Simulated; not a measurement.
**NH₂O (quartet): inputs that go wrong at distance O1–H3 along a hydrogen transfer = 1.201 Å**

2 inputs are run for NH₂O (quartet) as typed; the log has to tell whether the result can be used and what must change.

Program: an electronic-structure code, Gaussian basis. Level of theory: the settings change from run to run. These are calculated values, not measurements.

6 further runs of the same task are left out: 6 that didn't finish.

## 1. The geometry

The geometry derives from fragments relaxed apart (PBE0/def2-TZVP) and kept rigid, so it is no stationary point. A hydrogen atom is moved between rigid fragments.

4 atoms, charge 0, spin multiplicity 4.

Atoms are counted from 1 here; the program's logs count them from 0.

Bond lengths: O1–H2 0.960 Å, O1–H3 1.201 Å, H3–N4 1.040 Å. Angles: H2–O1–H3 105.1°, O1–H3–N4 180.0°.

## 2. Try 1

Input file in.yaml:

```yaml
crystal:
  periodic: [false, false, false]
  atoms:
    - {symbol: O, position_ang: [-1.010189, -0.029165, 0.000000]}
    - {symbol: H, position_ang: [-1.259499, 0.897410, 0.000000]}
    - {symbol: H, position_ang: [0.190811, -0.029165, 0.000000]}
    - {symbol: N, position_ang: [1.230811, -0.029165, 0.000000]}
basis:
  gaussian: {orbitals: def2-mTZVP}
magnetization: {spin_polarized: false, initial_magnetization: 4}
hamiltonian: {xc: {name: PBE}}
correlation: {method: ccsd_t, electrons: outside_noble_gas}
```

The run is started by

```console
$ dft run in.yaml --threads 1 --pin off --events-out ev --progress --plain --max-ram 2393MiB
```

Output:

```text
Error: a molecule whose nuclei and cores have a total charge of 17 cannot have a net charge of 0 together with 4 unpaired electrons
```

Run time: 0.06 s. Hardware: 1 thread of Intel Xeon Platinum 8259CL at 2.50GHz, shared host.

**Diagnosis.** The run was refused. The number of unpaired electrons doesn't fit the electron count. Cure: make charge and initial_magnetization agree.

## 3. Try 2

Input file in.yaml:

```yaml
crystal:
  periodic: [false, false, false]
  atoms:
    - {symbol: O, position_ang: [-0.959499, 1.197410, 0.000000]}
    - {symbol: H, position_ang: [-1.259499, 0.897410, 0.000000]}
    - {symbol: H, position_ang: [0.190811, -0.029165, 0.000000]}
    - {symbol: N, position_ang: [1.230811, -0.029165, 0.000000]}
basis:
  gaussian: {orbitals: def2-SVP}
magnetization: {spin_polarized: true, initial_magnetization: 3}
correlation: {method: bccd, electrons: outside_noble_gas}
accuracy: high
scf: {omitted_lower_state_checks: [cluster_reference]}
output: {forces: true}
```

Launched as before.

Output, cut to the lines that bear on the results:

```text
Functional definition: HF
  name "HF"
  cite "Fock, Z. Phys. 61, 126 (1930) doi:10.1007/BF01340294"
  parent pbe
[...]
745 factors; integrals over basis functions are off by at most 3.3e-9 eV
[...]
mean field -3504.11983266 eV, -128.7740286725 hartree, gradient 5.9e-8 eV, S^2 3.775819; 7 other end points of the search recorded, 0 dependent functions left out
2 core orbitals not correlated: weight in the atoms' cores, before any rotation towards them, 1.000 or more for the frozen orbitals, at most 0.000 for the correlated occupied ones
reference -3504.11983266 eV, -128.7740286725 hartree; 8, 5 occupied and 28, 31 virtual orbitals, 745 factors
second order -6.43741454 eV of doubles, -0.00000000 eV of singles
cycle   1  -7.10523975 eV  change   -6.7e-1 eV  update   5.1e-2
[...]
cycle  29  -7.32043086 eV  change  -5.5e-10 eV  update  6.4e-10
[...]
Total energy: -3511.44026352 eV, -129.0430495446 hartree
Atom 0 at    -0.959499     1.197410     0.000000 Å, force   215.615689   216.132745    -0.000000 eV/Å
Atom 1 at    -1.259499     0.897410     0.000000 Å, force  -216.272052  -215.844650     0.000000 eV/Å
Atom 2 at     0.190811    -0.029165     0.000000 Å, force    -0.330081     0.044077     0.000000 eV/Å
Atom 3 at     1.230811    -0.029165     0.000000 Å, force     0.986443    -0.332172     0.000000 eV/Å
Dipole moment:    -0.442491    -0.216572    -0.000000 e Å
Checks for a lower state left out: cluster_reference
```

Wall time 9.5 s (1 thread of Intel Xeon Platinum 8259CL at 2.50GHz, shared host); peak memory 0.25 GiB.

Diagnosis: The run converged, which proves nothing about the input. One atom lies on top of another. The shortest distance is 0.42 Å, against 0.96 Å in the geometry of step 1. Its energy belongs to another geometry. Fix: restore its position.

## 4. Summary

```
try                 level      ended                                                            cause    time
  1    CCSD(T)/def2-mTZVP    refused  the number of unpaired electrons doesn't fit the electron count  0.06 s
  2  BCCD on UHF/def2-SVP  converged                                  one atom lies on top of another   9.5 s
```

1 refused, 1 converged. The input that converges on a wrong geometry or spin is the dangerous one: no error points at it, so geometry and ⟨S²⟩ have to be checked.
